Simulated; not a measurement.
# SO+ (quartet): correlated methods under varied settings at distance O1–S2 = 1.643 Å

What do other methods and options give for SO+ (quartet) at this geometry, and how long do they take?

Computed with an electronic-structure code, Gaussian basis. Level: the settings change from run to run.

29 further runs of the same task are left out: 5 for a known fault of the program, 18 that didn't finish, 6 set aside as unsound or not needed. Runs told in other sessions of the task aren't counted.

## (1) What is computed

The geometry derives from a PBE0/def2-TZVP stationary point (not a proven minimum). One bond is set to the value named and the two fragments are kept rigid.

2 atoms, charge 1, spin multiplicity 4.

Atoms are counted from 1 here; the program's logs count them from 0.

Bond lengths: O1–S2 1.643 Å.

## (2) CCSD(T) on UHF/6-31G

Contents of in.yaml:

```yaml
crystal:
  periodic: [false, false, false]
  atoms:
    - {symbol: O, position_ang: [0.000000, 0.000000, 0.000000]}
    - {symbol: S, position_ang: [0.000000, 0.000000, 1.642500]}
basis:
  gaussian: {orbitals: 6-31G, fitting: {mean_field: def2-universal-jkfit}}
total_charge: 1
magnetization: {spin_polarized: true, initial_magnetization: 3}
correlation: {method: ccsd_t, electrons: outside_noble_gas}
```

Run with:

```
> dft run in.yaml --threads 1 --pin off --events-out ev --progress --plain --max-ram 2393MiB
```

Output (excerpt; [...] marks lines left out):

```text
Functional definition: HF
  name "HF"
  cite "Fock, Z. Phys. 61, 126 (1930) doi:10.1007/BF01340294"
  parent pbe
[...]
205 factors; integrals over basis functions are off by at most 3.3e-3 eV
[...]
mean field -12839.56734558 eV, -471.8453969787 hartree, gradient 1.7e-6 eV, S^2 3.765281; 12 other end points of the search recorded, 0 dependent functions left out
determinant -12839.56734558 eV, -471.8453969787 hartree, with singles and doubles -12843.23606339 eV, -471.9802198715 hartree
determinant -12837.42599865 eV, -471.7667039304 hartree, with singles and doubles -12841.74327988 eV, -471.9253610895 hartree
determinant -12837.40424830 eV, -471.7659046197 hartree, with singles and doubles -12841.72528452 eV, -471.9246997722 hartree
determinant -12835.57129967 eV, -471.6985450001 hartree, with singles and doubles -12838.20507486 eV, -471.7953344531 hartree
6 core orbitals not correlated: weight in the atoms' cores, before any rotation towards them, 1.000 or more for the frozen orbitals, at most 0.000 for the correlated occupied ones
reference -12839.56734558 eV, -471.8453969787 hartree; 7, 4 occupied and 9, 12 virtual orbitals, 205 factors
second order -3.26129587 eV of doubles, -0.00000000 eV of singles
cycle   1  -3.66869556 eV  change    2.2e-5 eV  update   1.2e-3
[...]
cycle   8  -3.66983174 eV  change    5.9e-6 eV  update   4.1e-6
perturbative correction -0.07846563 eV, -0.0028835586 hartree
Total energy: -12843.31564295 eV, -471.9831443664 hartree
```

It took 1.1 s on 1 thread of Arm Neoverse V1, shared host.

From the report: ⟨S²⟩ of the determinant 3.765 (pure quartet: 3.75); correlation -3.7483 eV; T1 0.034; largest double amplitude 0.09.

## (3) CCSD on ROHF/def2-SVPD

Contents of in.yaml:

```yaml
crystal:
  periodic: [false, false, false]
  atoms:
    - {symbol: O, position_ang: [0.000000, 0.000000, 0.000000]}
    - {symbol: S, position_ang: [0.000000, 0.000000, 1.642500]}
basis:
  gaussian: {orbitals: def2-SVPD}
total_charge: 1
magnetization: {spin_polarized: false, initial_magnetization: 3}
correlation: {method: ccsd, electrons: outside_noble_gas}
scf: {lower_state_search: light}
```

Launched as before.

Output (excerpt; [...] marks lines left out):

```text
Functional definition: HF
  name "HF"
  cite "Fock, Z. Phys. 61, 126 (1930) doi:10.1007/BF01340294"
  parent pbe
[...]
466 factors; integrals over basis functions are off by at most 8.0e-4 eV
[...]
mean field -12836.57235321 eV, -471.7353330394 hartree, gradient 3.3e-6 eV, S^2 3.750000; 14 other end points of the search recorded, 0 dependent functions left out
[...]
determinant -12836.57235321 eV, -471.7353330394 hartree, with singles and doubles -12844.15878482 eV, -472.0141292584 hartree
determinant -12834.03980406 eV, -471.6422635744 hartree, with singles and doubles -12842.39650247 eV, -471.9493665769 hartree
determinant -12831.78497774 eV, -471.5594002355 hartree, with singles and doubles -12838.69183658 eV, -471.8132226164 hartree
determinant -12828.93123733 eV, -471.4545272100 hartree, with singles and doubles -12837.71320002 eV, -471.7772583860 hartree
6 core orbitals not correlated: weight in the atoms' cores, before any rotation towards them, 1.000 or more for the frozen orbitals, at most 0.000 for the correlated occupied ones
reference -12836.57235321 eV, -471.7353330394 hartree; 7, 4 occupied and 37, 40 virtual orbitals, 466 factors
second order -6.58929268 eV of doubles, -0.19370492 eV of singles
cycle   1  -7.57811337 eV  change   -1.6e-1 eV  update   1.9e-2
[...]
cycle  10  -7.59659800 eV  change   -2.1e-6 eV  update   3.8e-6
Total energy: -12844.16895121 eV, -472.0145028665 hartree
```

Run time: 4.5 s. Hardware: 1 thread of Arm Neoverse V1, shared host.

From the report: correlation -7.5966 eV; T1 0.038; largest double amplitude 0.06.

## (4) MP2 on ROHF/def2-SVPD

Contents of in.yaml:

```yaml
crystal:
  periodic: [false, false, false]
  atoms:
    - {symbol: O, position_ang: [0.000000, 0.000000, 0.000000]}
    - {symbol: S, position_ang: [0.000000, 0.000000, 1.642500]}
basis:
  gaussian: {orbitals: def2-SVPD, point_charges: [{charge: -1.00, position_ang: [3.602, -0.380, 0.650]}]}
total_charge: 1
magnetization: {spin_polarized: false, initial_magnetization: 3}
correlation: {method: mp2, electrons: outside_noble_gas}
output: {forces: true}
```

The command is unchanged.

Output (excerpt; [...] marks lines left out):

```text
Functional definition: HF
  name "HF"
  cite "Fock, Z. Phys. 61, 126 (1930) doi:10.1007/BF01340294"
  parent pbe
[...]
466 factors; integrals over basis functions are off by at most 8.0e-4 eV
[...]
mean field -12840.55903342 eV, -471.8818408345 hartree, gradient 2.6e-6 eV, S^2 3.750000; 9 other end points of the search recorded, 0 dependent functions left out
[...]
6 core orbitals not correlated: weight in the atoms' cores, before any rotation towards them, 1.000 or more for the frozen orbitals, at most 0.000 for the correlated occupied ones
reference -12840.55903342 eV, -471.8818408345 hartree; 7, 4 occupied and 37, 40 virtual orbitals, 466 factors
second order -6.58545972 eV of doubles, -0.19424227 eV of singles
[...]
Total energy: -12847.33873540 eV, -472.1309902870 hartree
Atom 0 at     0.000000     0.000000     0.000000 Å, force     0.193087    -0.020370    -0.505676 eV/Å
Atom 1 at     0.000000     0.000000     1.642500 Å, force     0.925176    -0.097603     0.285596 eV/Å
Dipole moment:     0.138435    -0.014604     0.340456 e Å
```

It took 2.1 s on 1 thread of Arm Neoverse V1, shared host.

## (5) CASCI(5,5)/STO-3G

Contents of in.yaml:

```yaml
crystal:
  periodic: [false, false, false]
  atoms:
    - {symbol: O, position_ang: [0.000000, 0.000000, 0.000000]}
    - {symbol: S, position_ang: [0.000000, 0.000000, 1.642500]}
basis:
  gaussian: {orbitals: STO-3G}
total_charge: 1
magnetization: {spin_polarized: false, initial_magnetization: 3}
correlation: {active_space: {window: {electrons: 5, orbitals: 5}, fixed_orbitals: true, states: [{multiplicity: 4, weights: [1, 1, 0.5]}, {multiplicity: 6, weights: [1]}]}}
```

The command is unchanged.

Output:

```text
Functional definition: HF
  name "HF"
  cite "Fock, Z. Phys. 61, 126 (1930) doi:10.1007/BF01340294"
  parent pbe
  exchange = exact_x
  correlation = 0
222 factors; integrals over basis functions are off by at most 4.5e-8 eV
mean field evaluation 1: about -12698.1290 eV, gradient 1.5e1 eV
mean field evaluation 2: about -12698.1707 eV, gradient 1.5e1 eV
mean field evaluation 4: about -12699.3670 eV, gradient 1.0e0 eV
mean field evaluation 8: about -12699.4322 eV, gradient 9.3e-2 eV
mean field evaluation 16: about -12699.4320 eV, gradient 1.3e-3 eV
mean field -12699.43192277 eV, -466.6955151778 hartree, gradient 9.8e-6 eV, S^2 3.750000; 2 other end points of the search recorded, 0 dependent functions left out
reference -12699.43192277 eV, -466.6955151778 hartree; 13, 10 occupied and 1, 4 virtual orbitals, 222 factors
state -12700.11672748 eV, -466.7206812864 hartree
state -12697.26497128 eV, -466.6158811793 hartree
state -12695.33614332 eV, -466.5449980589 hartree
state -12692.96390800 eV, -466.4578200190 hartree
Total energy: -12696.57533669 eV, -466.5905375755 hartree
```

Run time: 0.09 s. Hardware: 1 thread of Arm Neoverse V1, shared host.

From the report: 9 determinants; active occupations (of the averaged states) 1.27, 1.26, 1.14, 1.01, 0.32.

## (6) CASCI(11,7)/cc-pVDZ

Contents of in.yaml:

```yaml
crystal:
  periodic: [false, false, false]
  atoms:
    - {symbol: O, position_ang: [0.000000, 0.000000, 0.000000]}
    - {symbol: S, position_ang: [0.000000, 0.000000, 1.642500]}
basis:
  gaussian: {orbitals: cc-pVDZ}
total_charge: 1
magnetization: {spin_polarized: false, initial_magnetization: 3}
correlation: {active_space: {window: {electrons: 11, orbitals: 7}, fixed_orbitals: true, states: [{multiplicity: 4, weights: [1, 1, 1, 1]}]}}
```

Launched as before.

Output (excerpt; [...] marks lines left out):

```text
Functional definition: HF
  name "HF"
  cite "Fock, Z. Phys. 61, 126 (1930) doi:10.1007/BF01340294"
  parent pbe
[...]
554 factors; integrals over basis functions are off by at most 1.2e-7 eV
[...]
mean field -12841.76097062 eV, -471.9260112122 hartree, gradient 3.5e-6 eV, S^2 3.750000; 14 other end points of the search recorded, 0 dependent functions left out
reference -12841.76097062 eV, -471.9260112122 hartree; 13, 10 occupied and 19, 22 virtual orbitals, 554 factors
state -12841.76949198 eV, -471.9263243661 hartree
state -12841.57523662 eV, -471.9191856136 hartree
state -12839.79299269 eV, -471.8536893571 hartree
state -12836.13411487 eV, -471.7192280774 hartree
Total energy: -12839.81795904 eV, -471.8546068536 hartree
```

It took 0.93 s on 1 thread of Arm Neoverse V1, shared host.

From the report: 8 determinants; active occupations (of the averaged states) 2.00, 1.99, 1.68, 1.54, 1.51, 1.21, 1.07.

## (7) MP2 on ROHF/6-31G

Contents of in.yaml:

```yaml
crystal:
  periodic: [false, false, false]
  atoms:
    - {symbol: O, position_ang: [0.000000, 0.000000, 0.000000]}
    - {symbol: S, position_ang: [0.000000, 0.000000, 1.642500]}
basis:
  gaussian: {orbitals: 6-31G}
total_charge: 1
magnetization: {spin_polarized: false, initial_magnetization: 3}
hamiltonian: {pseudopotentials: {relativity: scalar}}
correlation: {method: mp2, electrons: all}
output: {forces: true}
```

The command is unchanged.

Output (excerpt; [...] marks lines left out):

```text
Functional definition: HF
  name "HF"
  cite "Fock, Z. Phys. 61, 126 (1930) doi:10.1007/BF01340294"
  parent pbe
[...]
220 factors; integrals over basis functions are off by at most 1.9e-4 eV
[...]
mean field -12867.03532591 eV, -472.8548266373 hartree, gradient 5.0e-6 eV, S^2 3.750000; 17 other end points of the search recorded, 0 dependent functions left out
[...]
reference -12867.03532591 eV, -472.8548266373 hartree; 13, 10 occupied and 9, 12 virtual orbitals, 220 factors
second order -3.37893448 eV of doubles, -0.07784033 eV of singles
[...]
Total energy: -12870.49210072 eV, -472.9818607688 hartree
Relativity: scalar
Atom 0 at     0.000000     0.000000     0.000000 Å, force     0.000000    -0.000000    -5.185632 eV/Å
Atom 1 at     0.000000     0.000000     1.642500 Å, force    -0.000000     0.000000     5.185632 eV/Å
Dipole moment:     0.000000    -0.000000     0.423290 e Å
```

Wall time 0.78 s (1 thread of Arm Neoverse V1, shared host).

## (8) CCSDT(Q)/B on UHF/cc-pVDZ

Contents of in.yaml:

```yaml
crystal:
  periodic: [false, false, false]
  atoms:
    - {symbol: O, position_ang: [0.000000, 0.000000, 0.000000]}
    - {symbol: S, position_ang: [0.000000, 0.000000, 1.642500]}
basis:
  gaussian: {orbitals: cc-pVDZ}
total_charge: 1
magnetization: {spin_polarized: true, initial_magnetization: 3}
correlation: {method: ccsdt_q_b, electrons: valence}
output: {forces: true}
```

Same command.

Output (excerpt; [...] marks lines left out):

```text
Functional definition: HF
  name "HF"
  cite "Fock, Z. Phys. 61, 126 (1930) doi:10.1007/BF01340294"
  parent pbe
[...]
554 factors; integrals over basis functions are off by at most 1.2e-7 eV
[...]
mean field -12842.08876153 eV, -471.9380573059 hartree, gradient 5.6e-6 eV, S^2 3.784773; 9 other end points of the search recorded, 0 dependent functions left out
determinant -12842.08876153 eV, -471.9380573059 hartree, with singles and doubles -12849.08847636 eV, -472.1952920813 hartree
determinant -12839.62522295 eV, -471.8475239327 hartree, with singles and doubles -12847.32898039 eV, -472.1306317970 hartree
6 core orbitals not correlated: weight in the atoms' cores, before any rotation towards them, 1.000 or more for the frozen orbitals, at most 0.000 for the correlated occupied ones
reference -12842.08876153 eV, -471.9380573059 hartree; 7, 4 occupied and 19, 22 virtual orbitals, 554 factors
second order -6.17074903 eV of doubles, -0.00000000 eV of singles
cycle   1  -6.62919965 eV  change   -4.6e-1 eV  update   9.1e-2
[...]
cycle  20  -7.23056802 eV  change   -3.2e-7 eV  update   3.1e-7
perturbative correction -0.01881976 eV, -0.0006916135 hartree
[...]
Total energy: -12849.33814931 eV, -472.2044673930 hartree
Atom 0 at     0.000000     0.000000     0.000000 Å, force     0.000000     0.000000    -2.081830 eV/Å
Atom 1 at     0.000000     0.000000     1.642500 Å, force     0.000000     0.000000     2.081830 eV/Å
Dipole moment:     0.000000    -0.000000     0.336802 e Å
```

Run time: 59 s. Hardware: 1 thread of Arm Neoverse V1, shared host; peak memory 0.64 GiB.

From the report: ⟨S²⟩ of the determinant 3.785 (pure quartet: 3.75); correlation -7.2494 eV; T1 0.031; largest double amplitude 0.09.

## (9) CCSDT(Q)/B on UHF/6-31G

Contents of in.yaml:

```yaml
crystal:
  periodic: [false, false, false]
  atoms:
    - {symbol: O, position_ang: [0.000000, 0.000000, 0.000000]}
    - {symbol: S, position_ang: [0.000000, 0.000000, 1.642500]}
basis:
  gaussian: {orbitals: 6-31G}
total_charge: 1
magnetization: {spin_polarized: true, initial_magnetization: 3}
correlation: {method: ccsdt_q_b, electrons: outside_noble_gas}
```

The command is unchanged.

Output (excerpt; [...] marks lines left out):

```text
Functional definition: HF
  name "HF"
  cite "Fock, Z. Phys. 61, 126 (1930) doi:10.1007/BF01340294"
  parent pbe
[...]
390 factors; integrals over basis functions are off by at most 2.7e-8 eV
[...]
mean field -12839.56851085 eV, -471.8454398017 hartree, gradient 3.2e-6 eV, S^2 3.765282; 13 other end points of the search recorded, 0 dependent functions left out
determinant -12839.56851085 eV, -471.8454398017 hartree, with singles and doubles -12843.23724390 eV, -471.9802632543 hartree
determinant -12837.42740122 eV, -471.7667554739 hartree, with singles and doubles -12841.74468668 eV, -471.9254127883 hartree
determinant -12837.40566768 eV, -471.7659567811 hartree, with singles and doubles -12841.72669246 eV, -471.9247515129 hartree
determinant -12835.57263466 eV, -471.6985940600 hartree, with singles and doubles -12838.20641393 eV, -471.7953836632 hartree
6 core orbitals not correlated: weight in the atoms' cores, before any rotation towards them, 1.000 or more for the frozen orbitals, at most 0.000 for the correlated occupied ones
reference -12839.56851085 eV, -471.8454398017 hartree; 7, 4 occupied and 9, 12 virtual orbitals, 390 factors
second order -3.26134294 eV of doubles, -0.00000000 eV of singles
cycle   1  -3.39283716 eV  change   -1.3e-1 eV  update   7.9e-2
[...]
cycle  17  -3.77040381 eV  change    3.5e-7 eV  update   6.9e-7
perturbative correction -0.01554029 eV, -0.0005710950 hartree
Total energy: -12843.35445495 eV, -471.9845706810 hartree
```

Wall time 4.4 s (1 thread of Arm Neoverse V1, shared host).

From the report: ⟨S²⟩ of the determinant 3.765 (pure quartet: 3.75); correlation -3.7859 eV; T1 0.032; largest double amplitude 0.10.

## (10) BCCD(T)/def2-SVP

Contents of in.yaml:

```yaml
crystal:
  periodic: [false, false, false]
  atoms:
    - {symbol: O, position_ang: [0.000000, 0.000000, 0.000000]}
    - {symbol: S, position_ang: [0.000000, 0.000000, 1.642500]}
basis:
  gaussian: {orbitals: def2-SVP}
total_charge: 1
magnetization: {spin_polarized: false, initial_magnetization: 3}
hamiltonian: {xc: {name: B3LYP}}
correlation: {method: bccd_t, electrons: outside_noble_gas}
scf: {omitted_lower_state_checks: [cluster_reference]}
```

The command is unchanged.

Output (excerpt; [...] marks lines left out):

```text
Functional definition: B3LYP
  name "B3LYP"
  cite "Stephens, Devlin, Chabalowski & Frisch, J. Phys. Chem. 98, 11623 (1994) doi:10.1021/j100096a001"
  cite "Becke, Phys. Rev. A 38, 3098 (1988) doi:10.1103/PhysRevA.38.3098"
  cite "Lee, Yang & Parr, Phys. Rev. B 37, 785 (1988) doi:10.1103/PhysRevB.37.785"
  cite "Vosko, Wilk & Nusair, Can. J. Phys. 58, 1200 (1980) doi:10.1139/p80-159"
[...]
286 factors; integrals over basis functions are off by at most 1.5e-3 eV
[...]
mean field -12862.68418963 eV, -472.6949253286 hartree, gradient 3.1e-7 eV, S^2 3.750000; 6 other end points of the search recorded, 0 dependent functions left out
6 core orbitals not correlated: weight in the atoms' cores, before any rotation towards them, 1.000 or more for the frozen orbitals, at most 0.000 for the correlated occupied ones
reference -12835.89519475 eV, -471.7104479247 hartree; 7, 4 occupied and 19, 22 virtual orbitals, 286 factors
second order -6.84337229 eV of doubles, -0.42803301 eV of singles
cycle   1  -7.32736150 eV  change   -6.1e-2 eV  update   8.6e-2
[...]
cycle  12  -7.62783723 eV  change   -1.4e-6 eV  update   5.3e-6
perturbative correction -0.22505417 eV, -0.0082705880 hartree
Total energy: -12843.74808614 eV, -471.9990363605 hartree
Checks for a lower state left out: cluster_reference
```

It took 2.6 s on 1 thread of Arm Neoverse V1, shared host.

From the report: correlation -7.8529 eV; largest double amplitude 0.08.

## (11) The runs in one table

Where basis and cores are those of an earlier FCI/6-31G run (-12843.3551 eV), and the records show the same count of frozen orbitals and kind of state, the miss against it is given; a blank cell means that this couldn't be shown.

```csv
level,correlated,functions,energy (eV),from FCI (meV),time
CCSD(T) on UHF/6-31G,outside noble gas,22,-12843.3156,39.5,1.1 s
CCSD on ROHF/def2-SVPD,outside noble gas,50,-12844.1690,,4.5 s
MP2 on ROHF/def2-SVPD (beside a point charge),outside noble gas,50,-12847.3387,,2.1 s
"CASCI(5,5)/STO-3G (mean of several states)",,14,-12696.5753,,0.09 s
"CASCI(11,7)/cc-pVDZ (mean of several states)",,32,-12839.8180,,0.93 s
MP2 on ROHF/6-31G (relativity set),all,22,-12870.4921,,0.78 s
CCSDT(Q)/B on UHF/cc-pVDZ,valence,32,-12849.3381,,59 s
CCSDT(Q)/B on UHF/6-31G,outside noble gas,22,-12843.3545,0.7,4.4 s
BCCD(T)/def2-SVP (on B3LYP orbitals),outside noble gas,32,-12843.7481,,2.6 s
```

## (12) Summary of results

| quantity | value |
| --- | --- |
| runs | 9 |
| quickest | CASCI(5,5)/STO-3G (mean of several states), 0.09 s |
| slowest | CCSDT(Q)/B on UHF/cc-pVDZ, 59 s |

**Reading.** Total energies in different bases, with other cores or another treatment of relativity can't be set against each other. CCSDT(Q)/B on UHF/cc-pVDZ took 650 times as long as CASCI(5,5)/STO-3G (mean of several states); the jobs differ in more than the method. Among the correlated runs with a miss given, it spans +1 to +39 meV.
